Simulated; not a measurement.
**N2H3 (quartet): one geometry, many settings at distance N1–H4 along a hydrogen transfer = 1.175 Å**

What do other methods and options give for N2H3 (quartet) at this geometry, and how long do they take?

Method: the settings change from run to run; program: unnamed code, Gaussian basis.

7 further runs of the same task are left out: 6 that didn't finish, 1 set aside as unsound or not needed.

### 1 What is computed

The geometry derives from fragments relaxed apart (PBE0/def2-TZVP) and kept rigid, so it is no stationary point. A hydrogen atom is moved between rigid fragments.

5 atoms, charge 0, spin multiplicity 4.

Atoms are counted from 1 here; the program's logs count them from 0.

Bond lengths: N1–H2 1.012 Å, N1–H3 1.012 Å, N1–H4 1.175 Å. Angles: H2–N1–H3 107.1°, H2–N1–H4 107.1°, H3–N1–H4 107.1°.

As a file:

```xyz
5
H3N2
N    -1.2026   -0.0184   -0.0286
H    -1.4999    0.9495   -0.0286
H    -1.4999   -0.4207    0.8517
H    -0.0276   -0.0184   -0.0286
N     1.4204   -0.0184   -0.0286
```

### 2 BCCD on UHF/6-31G*

in.yaml reads:

```yaml
crystal:
  periodic: [false, false, false]
  atoms:
    - {symbol: N, position_ang: [-1.202576, -0.018366, -0.028586]}
    - {symbol: H, position_ang: [-1.499856, 0.949467, -0.028586]}
    - {symbol: H, position_ang: [-1.499855, -0.420665, 0.851673]}
    - {symbol: H, position_ang: [-0.027576, -0.018366, -0.028587]}
    - {symbol: N, position_ang: [1.420424, -0.018365, -0.028587]}
basis:
  gaussian: {orbitals: "6-31G*"}
magnetization: {spin_polarized: true, initial_magnetization: 3}
correlation: {method: bccd, electrons: outside_noble_gas, diis_vectors: 2}
output: {forces: true}
```

On the command line:

```bash
$ dft run in.yaml --threads 1 --pin off --events-out ev --progress --plain --max-ram 2393MiB
```

The program printed:

```text
Functional definition: HF
  name "HF"
  cite "Fock, Z. Phys. 61, 126 (1930) doi:10.1007/BF01340294"
  parent pbe
  exchange = exact_x
  correlation = 0
368 factors; integrals over basis functions are off by at most 9.3e-4 eV
mean field evaluation 1: about -3005.2335 eV, gradient 2.0e1 eV
mean field evaluation 2: about -3005.2486 eV, gradient 2.0e1 eV
mean field evaluation 4: about -3007.2958 eV, gradient 2.7e0 eV
mean field evaluation 8: about -3007.3940 eV, gradient 2.1e-1 eV
mean field evaluation 16: about -3006.7964 eV, gradient 1.0e1 eV
mean field evaluation 32: about -3003.6191 eV, gradient 1.4e0 eV
mean field -3007.39571695 eV, -110.5197541120 hartree, gradient 2.3e-6 eV, S^2 3.771331; 0 other end points of the search recorded, 0 dependent functions left out
2 core orbitals not correlated: weight in the atoms' cores, before any rotation towards them, 1.000 or more for the frozen orbitals, at most 0.000 for the correlated occupied ones
reference -3007.39571695 eV, -110.5197541120 hartree; 8, 5 occupied and 26, 29 virtual orbitals, 368 factors
second order -6.85031772 eV of doubles, -0.00000000 eV of singles
cycle   1  -7.44507655 eV  change   -5.9e-1 eV  update   5.6e-2
cycle   2  -7.67827566 eV  change   -2.3e-1 eV  update   2.1e-2
cycle   3  -7.71724149 eV  change   -3.9e-2 eV  update   1.0e-2
cycle   4  -7.72050358 eV  change   -3.3e-3 eV  update   5.5e-3
cycle   5  -7.71919773 eV  change    1.3e-3 eV  update   3.6e-3
cycle   6  -7.71664624 eV  change    2.6e-3 eV  update   2.1e-3
cycle   7  -7.71446260 eV  change    2.2e-3 eV  update   1.3e-3
cycle   8  -7.71405824 eV  change    4.0e-4 eV  update   6.5e-4
cycle   9  -7.71376343 eV  change    2.9e-4 eV  update   3.7e-4
cycle  10  -7.71368562 eV  change    7.8e-5 eV  update   2.3e-4
cycle  11  -7.71368435 eV  change    1.3e-6 eV  update   1.4e-4
cycle  12  -7.71368124 eV  change    3.1e-6 eV  update   1.1e-4
cycle  13  -7.71367869 eV  change    2.5e-6 eV  update   6.1e-5
cycle  14  -7.71367907 eV  change   -3.8e-7 eV  update   4.6e-5
cycle  15  -7.71367946 eV  change   -3.9e-7 eV  update   3.0e-5
cycle  16  -7.71368183 eV  change   -2.4e-6 eV  update   2.0e-5
cycle  17  -7.71368337 eV  change   -1.5e-6 eV  update   1.4e-5
cycle  18  -7.71368503 eV  change   -1.7e-6 eV  update   7.8e-6
cycle  19  -7.71368572 eV  change   -6.9e-7 eV  update   6.2e-6
cycle  20  -7.71368594 eV  change   -2.2e-7 eV  update   4.2e-6
cycle  21  -7.71368578 eV  change    1.6e-7 eV  update   3.3e-6
cycle  22  -7.71368580 eV  change   -2.4e-8 eV  update   1.6e-6
the calculation of the forces begins
Total energy: -3015.10940276 eV, -110.8032268368 hartree
Atom 0 at    -1.202576    -0.018366    -0.028586 Å, force     2.816977    -0.442126    -0.688176 eV/Å
Atom 1 at    -1.499856     0.949467    -0.028586 Å, force     0.046251     0.422964     0.108968 eV/Å
Atom 2 at    -1.499855    -0.420665     0.851673 Å, force     0.046251    -0.076705     0.429987 eV/Å
Atom 3 at    -0.027576    -0.018366    -0.028587 Å, force    -4.764471     0.084507     0.131540 eV/Å
Atom 4 at     1.420424    -0.018365    -0.028587 Å, force     1.854991     0.011360     0.017681 eV/Å
Dipole moment:     0.129417     0.196089     0.305215 e Å
```

Wall time 3.7 s (1 thread of Intel Xeon Platinum 8259CL at 2.50GHz, shared host).

From the report: ⟨S²⟩ of the determinant 3.771 (pure quartet: 3.75); correlation -7.7137 eV; largest double amplitude 0.04.

### 3 CCSD on UHF/cc-pVDZ

Edit in.yaml of step 2 so:

```diff
@@ -9,5 +9,6 @@
 basis:
-  gaussian: {orbitals: "6-31G*"}
+  gaussian: {orbitals: cc-pVDZ}
 magnetization: {spin_polarized: true, initial_magnetization: 3}
-correlation: {method: bccd, electrons: outside_noble_gas, diis_vectors: 2}
+correlation: {method: ccsd, electrons: valence}
+accuracy: high
 output: {forces: true}
```

Launched as before.

The program printed:

```text
Functional definition: HF
  name "HF"
  cite "Fock, Z. Phys. 61, 126 (1930) doi:10.1007/BF01340294"
  parent pbe
  exchange = exact_x
  correlation = 0
915 factors; integrals over basis functions are off by at most 3.2e-9 eV
mean field evaluation 1: about -3005.6157 eV, gradient 2.0e1 eV
mean field evaluation 2: about -3005.6479 eV, gradient 2.0e1 eV
mean field evaluation 4: about -3007.8225 eV, gradient 2.6e0 eV
mean field evaluation 8: about -3007.9191 eV, gradient 1.9e-1 eV
mean field evaluation 16: about -3007.9205 eV, gradient 1.4e-7 eV
mean field evaluation 32: about -3004.7146 eV, gradient 2.2e0 eV
mean field -3007.92047382 eV, -110.5390385711 hartree, gradient 1.3e-8 eV, S^2 3.770292; 0 other end points of the search recorded, 0 dependent functions left out
2 core orbitals not correlated: weight in the atoms' cores, before any rotation towards them, 1.000 or more for the frozen orbitals, at most 0.000 for the correlated occupied ones
reference -3007.92047382 eV, -110.5390385711 hartree; 8, 5 occupied and 33, 36 virtual orbitals, 915 factors
second order -7.31315399 eV of doubles, -0.00000000 eV of singles
cycle   1  -7.92783009 eV  change   -6.1e-1 eV  update   5.6e-2
cycle   2  -8.16868920 eV  change   -2.4e-1 eV  update   2.0e-2
cycle   3  -8.20641059 eV  change   -3.8e-2 eV  update   1.0e-2
cycle   4  -8.20798447 eV  change   -1.6e-3 eV  update   5.2e-3
cycle   5  -8.20848066 eV  change   -5.0e-4 eV  update   3.4e-3
cycle   6  -8.20942900 eV  change   -9.5e-4 eV  update   1.8e-3
cycle   7  -8.20955537 eV  change   -1.3e-4 eV  update   6.9e-4
cycle   8  -8.20969445 eV  change   -1.4e-4 eV  update   3.5e-4
cycle   9  -8.20967505 eV  change    1.9e-5 eV  update   1.4e-4
cycle  10  -8.20968280 eV  change   -7.7e-6 eV  update   7.3e-5
cycle  11  -8.20969915 eV  change   -1.6e-5 eV  update   2.4e-5
cycle  12  -8.20969473 eV  change    4.4e-6 eV  update   1.1e-5
cycle  13  -8.20969246 eV  change    2.3e-6 eV  update   5.3e-6
cycle  14  -8.20968928 eV  change    3.2e-6 eV  update   2.5e-6
cycle  15  -8.20968870 eV  change    5.8e-7 eV  update   1.0e-6
cycle  16  -8.20968903 eV  change   -3.3e-7 eV  update   4.1e-7
cycle  17  -8.20968907 eV  change   -4.1e-8 eV  update   1.8e-7
cycle  18  -8.20968897 eV  change    1.0e-7 eV  update   8.8e-8
cycle  19  -8.20968894 eV  change    2.4e-8 eV  update   3.7e-8
cycle  20  -8.20968892 eV  change    2.2e-8 eV  update   1.8e-8
cycle  21  -8.20968855 eV  change    3.7e-7 eV  update   7.7e-8
cycle  22  -8.20968852 eV  change    3.1e-8 eV  update   2.1e-8
cycle  23  -8.20968850 eV  change    1.6e-8 eV  update   6.2e-9
cycle  24  -8.20968850 eV  change    1.8e-9 eV  update   2.3e-9
cycle  25  -8.20968850 eV  change   9.2e-11 eV  update  8.7e-10
the calculation of the forces begins
Total energy: -3016.13016232 eV, -110.8407390588 hartree
Atom 0 at    -1.202576    -0.018366    -0.028586 Å, force     2.831443    -0.679991    -1.058415 eV/Å
Atom 1 at    -1.499856     0.949467    -0.028586 Å, force     0.051590     0.590615     0.210995 eV/Å
Atom 2 at    -1.499855    -0.420665     0.851673 Å, force     0.051590    -0.053597     0.624878 eV/Å
Atom 3 at    -0.027576    -0.018366    -0.028587 Å, force    -4.569707     0.128589     0.200154 eV/Å
Atom 4 at     1.420424    -0.018365    -0.028587 Å, force     1.635084     0.014384     0.022387 eV/Å
Dipole moment:     0.133311     0.165633     0.257809 e Å
```

It took 9.5 s on 1 thread of Intel Xeon Platinum 8259CL at 2.50GHz, shared host.

From the report: ⟨S²⟩ of the determinant 3.770 (pure quartet: 3.75); correlation -8.2097 eV; T1 0.014; largest double amplitude 0.04.

### 4 CCSDT(Q) on ROHF/6-31G

Edit in.yaml of step 3 so:

```diff
@@ -9,6 +9,5 @@
 basis:
-  gaussian: {orbitals: cc-pVDZ}
-magnetization: {spin_polarized: true, initial_magnetization: 3}
-correlation: {method: ccsd, electrons: valence}
-accuracy: high
-output: {forces: true}
+  gaussian: {orbitals: 6-31G}
+magnetization: {spin_polarized: false, initial_magnetization: 3}
+correlation: {method: ccsdt_q, electrons: outside_noble_gas}
+scf: {lower_state_search: full}
```

The command is unchanged.

The program printed:

```text
Functional definition: HF
  name "HF"
  cite "Fock, Z. Phys. 61, 126 (1930) doi:10.1007/BF01340294"
  parent pbe
  exchange = exact_x
  correlation = 0
565 factors; integrals over basis functions are off by at most 9.9e-8 eV
mean field evaluation 1: about -3004.1206 eV, gradient 2.6e1 eV
mean field evaluation 2: about -3004.1399 eV, gradient 2.6e1 eV
mean field evaluation 4: about -3006.4172 eV, gradient 4.9e0 eV
mean field evaluation 8: about -3006.6010 eV, gradient 2.3e-1 eV
mean field evaluation 16: about -3006.3782 eV, gradient 4.9e0 eV
mean field evaluation 32: about -2936.5639 eV, gradient 4.4e1 eV
mean field evaluation 64: about -2935.7273 eV, gradient 5.0e1 eV
mean field evaluation 96: about -2993.8308 eV, gradient 3.7e1 eV
mean field evaluation 128: about -3006.6016 eV, gradient 6.0e-6 eV
mean field -3006.60162609 eV, -110.4905718112 hartree, gradient 5.6e-6 eV, S^2 3.750000; 6 other end points of the search recorded, 0 dependent functions left out
mean field evaluation 160: about -3004.6275 eV, gradient 1.9e1 eV
2 core orbitals not correlated: weight in the atoms' cores, before any rotation towards them, 1.000 or more for the frozen orbitals, at most 0.000 for the correlated occupied ones
reference -3006.60162609 eV, -110.4905718112 hartree; 8, 5 occupied and 14, 17 virtual orbitals, 565 factors
second order -4.15215156 eV of doubles, -0.08462856 eV of singles
cycle   1  -4.60186382 eV  change   -3.6e-1 eV  update   6.1e-2
cycle   2  -4.87181481 eV  change   -2.7e-1 eV  update   2.7e-2
cycle   3  -4.94342916 eV  change   -7.2e-2 eV  update   1.7e-2
cycle   4  -4.94628049 eV  change   -2.9e-3 eV  update   9.3e-3
cycle   5  -4.94936009 eV  change   -3.1e-3 eV  update   6.6e-3
cycle   6  -4.95259697 eV  change   -3.2e-3 eV  update   3.1e-3
cycle   7  -4.95229039 eV  change    3.1e-4 eV  update   1.7e-3
cycle   8  -4.95274093 eV  change   -4.5e-4 eV  update   1.0e-3
cycle   9  -4.95318100 eV  change   -4.4e-4 eV  update   5.3e-4
cycle  10  -4.95312420 eV  change    5.7e-5 eV  update   2.4e-4
cycle  11  -4.95315018 eV  change   -2.6e-5 eV  update   1.2e-4
cycle  12  -4.95319965 eV  change   -4.9e-5 eV  update   6.4e-5
cycle  13  -4.95320294 eV  change   -3.3e-6 eV  update   3.7e-5
cycle  14  -4.95321917 eV  change   -1.6e-5 eV  update   2.2e-5
cycle  15  -4.95322176 eV  change   -2.6e-6 eV  update   1.1e-5
cycle  16  -4.95322358 eV  change   -1.8e-6 eV  update   6.5e-6
cycle  17  -4.95322554 eV  change   -2.0e-6 eV  update   3.2e-6
cycle  18  -4.95322648 eV  change   -9.4e-7 eV  update   1.5e-6
perturbative correction -0.01056770 eV, -0.0003883559 hartree
Total energy: -3011.56542027 eV, -110.6729878826 hartree
```

Run time: 9 s. Hardware: 1 thread of Intel Xeon Platinum 8259CL at 2.50GHz, shared host.

From the report: correlation -4.9638 eV; T1 0.026; largest double amplitude 0.05.

(Part 1 of 2 ends here.)
